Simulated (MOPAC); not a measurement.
# C5H10O (pentanal): MNDO

We compute a structure relaxation of C5H10O (pentanal). 

The results are computed with MOPAC 23.2.5.

10 further runs of the same task are left out: 10 set aside as unsound or not needed.

**The experiment to reproduce.**

From CRC Handbook of Chemistry and Physics, for the gas at 298.15 K: heat of formation -54.6 kcal/mol.

The runs below are set against these values where they give the same quantity.

## Step 1: The system as given

The species is C5H10O (16 atoms), meant as a singlet with charge 0. As SMILES, `CCCCC=O`. All atoms were displaced at random from a relaxed shape. The run starts from this shape.

Bond lengths: C1–C2 1.532 Å, C2–C3 1.511 Å, C3–C4 1.513 Å, C4–C5 1.483 Å, C5–O6 1.191 Å, C1–H7 1.087 Å, C1–H8 1.082 Å, C1–H9 1.071 Å, C2–H10 1.087 Å, C2–H11 1.125 Å, C3–H12 1.092 Å, C3–H13 1.103 Å, C4–H14 1.099 Å, C4–H15 1.074 Å, C5–H16 1.124 Å. Some angles: C1–C2–C3 115.0°, C2–C3–C4 114.6°, C3–C4–C5 114.1°, C4–C5–O6 126.9°, C1–C2–H10 111.0°, C1–C2–H11 106.4°, C3–C2–H10 110.0°, C3–C2–H11 108.8°, C2–C1–H7 111.5°, C2–C1–H8 111.2°.

## Step 2: A structure relaxation at MNDO

Contents of calc.mop:

```
DISP MULLIK CHARGE=0 CYCLES=300 GNORM=0.01 EF BONDS MNDO AUX(PRECISION=9) THREADS=1


C     -1.136018    -0.329167     1.577055
C      0.249881     0.179749     1.166637
C      0.858298    -0.515844    -0.028245
C      0.116384    -0.299767    -1.328989
C      0.243808     1.072365    -1.878115
O      0.930339     1.949648    -1.456753
H     -1.130212    -1.401789     1.753581
H     -1.487308     0.168697     2.470598
H     -1.847413    -0.151161     0.796680
H      0.237765     1.254273     1.005514
H      0.920698     0.025357     2.056842
H      0.931781    -1.589914     0.155963
H      1.910497    -0.209764    -0.152323
H      0.474081    -0.994696    -2.100954
H     -0.932267    -0.516628    -1.241864
H     -0.364455     1.251528    -2.806635
```

Run with:

```bash
$ mopac calc.mop
```

calc.out:

```text
MOPAC v23.2.5
MNDO CALCULATION RESULTS
[...]
 *  GNORM      - EXIT WHEN GRADIENT NORM DROPS BELOW 0.010
[...]
           Empirical Formula: C5 H10 O  =    16 atoms
      MOLECULAR POINT GROUP   :   C1
[...]
 CYCLE:     1 TIME:   0.008 TIME LEFT:  2.00D  GRAD.:   155.209 HEAT: -46.64475
[...]
 CYCLE:   206 TIME:   0.008 TIME LEFT:  2.00D  GRAD.:     0.137 HEAT: -56.41442
[...]
     SCF FIELD WAS ACHIEVED
[...]
                              SUM =        -56.41434 KCAL/MOL = FINAL HEAT OF FORMATION
          TOTAL ENERGY            =      -1104.10940 EV
          ELECTRONIC ENERGY       =      -4226.01740 EV
          CORE-CORE REPULSION     =       3121.90800 EV
          COSMO AREA              =        139.18 SQUARE ANGSTROMS
          COSMO VOLUME            =        130.67 CUBIC ANGSTROMS
          GRADIENT NORM           =          0.13739          =       0.03435 PER ATOM
          IONIZATION POTENTIAL    =         10.786371 EV
          HOMO LUMO ENERGIES (EV) =        -10.786  0.783
          NO. OF FILLED LEVELS    =         18
          MOLECULAR WEIGHT        =         86.1334         POINT GROUP:  C1
[...]
                             CARTESIAN COORDINATES
   1    C       -1.228817890    -0.481141104     1.664772233
   2    C        0.123541818     0.125824189     1.283958443
   3    C        0.837420977    -0.479082320     0.060137547
   4    C        0.237012189    -0.211819746    -1.332298557
   5    C        0.235957895     1.249176512    -1.773799986
   6    O        1.192633956     1.826846198    -2.265831323
   7    H       -1.161959210    -1.577427271     1.816180536
   8    H       -1.591406291    -0.035123433     2.614026544
   9    H       -2.003583165    -0.291275773     0.895100006
  10    H       -0.001918349     1.224054184     1.145394436
  11    H        0.810837444     0.011723468     2.155982970
  12    H        0.901220676    -1.584976177     0.188964384
  13    H        1.892013041    -0.116473237     0.069051710
[...]
              NET ATOMIC CHARGES AND DIPOLE CONTRIBUTIONS
  ATOM NO.   TYPE          CHARGE      No. of ELECS.   s-Pop       p-Pop
    1          C           0.029200        3.9708     1.22008     2.75072
    2          C          -0.024415        4.0244     1.21960     2.80482
    3          C          -0.000447        4.0004     1.21857     2.78188
    4          C          -0.057888        4.0579     1.22278     2.83511
    5          C           0.253267        3.7467     1.25183     2.49490
    6          O          -0.286361        6.2864     1.88397     4.40240
    7          H          -0.002610        1.0026     1.00261
    8          H          -0.003033        1.0030     1.00303
    9          H          -0.006984        1.0070     1.00698
   10          H           0.004392        0.9956     0.99561
   11          H           0.009038        0.9910     0.99096
   12          H           0.009422        0.9906     0.99058
[...]
 DIPOLE           X         Y         Z       TOTAL
 POINT-CHG.    -1.304    -1.075     0.923     1.925
 HYBRID        -0.353    -0.229     0.154     0.447
 SUM           -1.656    -1.303     1.076     2.367
[...]
 * JOB ENDED NORMALLY *
[...]
```

Wall time 0.91 s (1 thread of Arm Neoverse N1, shared host).

The path in brief:

```tsv
step	energy from the first frame kept (eV)	largest force (eV/Å)
0	0.0000	4.0846
9	-0.3522	0.6154
18	-0.3872	0.1463
27	-0.3909	0.0293
36	-0.3943	0.1851
45	-0.3971	0.0728
54	-0.4022	0.0977
63	-0.4062	0.2767
72	-0.4101	0.3572
81	-0.4129	0.2184
90	-0.4166	0.0265
99	-0.4167	0.0505
108	-0.4194	0.0878
117	-0.4207	0.0367
126	-0.4223	0.0242
135	-0.4229	0.0657
144	-0.4232	0.0149
153	-0.4232	0.0695
162	-0.4234	0.0029
171	-0.4234	0.0079
180	-0.4236	0.0158
189	-0.4236	0.0105
198	-0.4236	0.0088
205	-0.4237	0.0028
```

After the run. Bond lengths: C1–C2 1.530 Å, C2–C3 1.541 Å, C3–C4 1.540 Å, C4–C5 1.526 Å, C5–O6 1.221 Å, C1–H7 1.109 Å, C1–H8 1.110 Å, C1–H9 1.108 Å, C2–H10 1.114 Å, C2–H11 1.116 Å, C3–H12 1.115 Å, C3–H13 1.115 Å, C4–H14 1.115 Å, C4–H15 1.113 Å, C5–H16 1.111 Å. Some angles: C1–C2–C3 116.8°, C2–C3–C4 118.0°, C3–C4–C5 115.3°, C4–C5–O6 124.7°, C1–C2–H10 108.8°, C1–C2–H11 108.0°, C3–C2–H10 109.9°, C3–C2–H11 107.2°, C2–C1–H7 111.9°, C2–C1–H8 110.0°.

## Step 3: Outcome

At MNDO:

```
               quantity           value
total energy at the end    -40.57527 Eh
          dipole moment          2.37 D
            HOMO energy       -10.79 eV
            LUMO energy         0.78 eV
          HOMO–LUMO gap        11.57 eV
      heat of formation  -56.4 kcal/mol
```

**Reading.** At the final geometry: Bond lengths: C1–C2 1.530 Å, C2–C3 1.541 Å, C3–C4 1.540 Å, C4–C5 1.526 Å, C5–O6 1.221 Å, C1–H7 1.109 Å, C1–H8 1.110 Å, C1–H9 1.108 Å, C2–H10 1.114 Å, C2–H11 1.116 Å, C3–H12 1.115 Å, C3–H13 1.115 Å, C4–H14 1.115 Å, C4–H15 1.113 Å, C5–H16 1.111 Å. Some angles: C1–C2–C3 116.8°, C2–C3–C4 118.0°, C3–C4–C5 115.3°, C4–C5–O6 124.7°, C1–C2–H10 108.8°, C1–C2–H11 108.0°, C3–C2–H10 109.9°, C3–C2–H11 107.2°, C2–C1–H7 111.9°, C2–C1–H8 110.0°. The optimisation took 205 steps and changed the energy by -0.424 eV. The measured heat of formation at 298 K is -54.6 kcal/mol (CRC Handbook of Chemistry and Physics); the method is off by -1.8 kcal/mol.
